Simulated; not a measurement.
ZrMo2: computed property card

ZrMo$_{2}$:
```xyz
6
Lattice="0.0000 3.7661 3.7661 3.7661 0.0000 3.7661 3.7661 3.7661 0.0000" Properties=species:S:1:pos:R:3 pbc="T T T"
Mo     0.9415     0.9415     0.9415
Mo     0.9415     2.8246     2.8246
Mo     2.8246     2.8246     0.9415
Mo     2.8246     0.9415     2.8246
Zr     3.7661     3.7661     3.7661
Zr     5.6492     5.6492     5.6492
```

Space group Fd-3m (No. 227), cubic Laves (MgCu2 type); conventional cell a = b = c = 7.5322 Å, α = β = γ = 90.00°.

Method: PBEsol in a plane-wave PAW code. Structure relaxed to zero pressure with the same functional. Other levels are named where they apply.

**Cell and energy**

```json
{
 "volume_per_atom": "17.81 Å³",
 "density": "8.80 g/cm³",
 "Formation energy from the elements (no fitted shifts)": "-0.13 eV/atom"
}
```

**Electronic structure**

```json
{
  "electronic_character": "metallic (no gap)",
  "Density of states at the Fermi level": "0.54 states/eV per atom (mean over ±0.08 eV)",
  "Gap with spin–orbit coupling": "none (metallic)"
}
```

**Mechanics**

```json
{
  "Bulk modulus (Birch–Murnaghan fit)": "202 GPa",
  "Pressure derivative B′": "3.9",
  "Elastic constants (relaxed ions, GPa)": "C11 = 272, C12 = 168, C44 = 66.6",
  "mechanical_stability": "stable (all eigenvalues of C positive)",
  "hill_bulk_and_shear_moduli": "203 and 60.4 GPa",
  "Young's modulus": "165 GPa",
  "Poisson's ratio": "0.36",
  "debye_temperature_from_the_elastic_constants": "336 K"
}
```

**Charges**

```json
{
 "bader_charges": "Mo -0.62, Zr +1.24 e"
}
```

Measured values beside these (the calculation is for a static lattice, so differences also hold thermal and zero-point effects unless the basis says static lattice):

```tsv
quantity	measured	PBEsol	basis and source
ΔH_f (eV/atom)	-0.06	-0.13	room temperature; 298 K; as given in Amanda Wang, Ryan Kingsbury, Matthew McDermott et al., Scientific Reports (2021), doi:10.1038/s41598-021-94550-5
```

The workflow started from an entry of the Crystallography Open Database (COD). Its standing as an ambient phase is unchecked. Symmetry was held in the PBEsol relaxation; whether a distortion lowers the energy is not shown. No spin polarisation was allowed. As this level gives no gap, shear constants depend on the k-mesh and smearing (Fermi–Dirac, 0.1 eV here). The references are the lowest solids computed at this level, not always the standard phases. Scalar-relativistic: spin–orbit coupling is off unless named, which matters more the heavier the elements.

Potentials: the later of the program's two PAW sets.
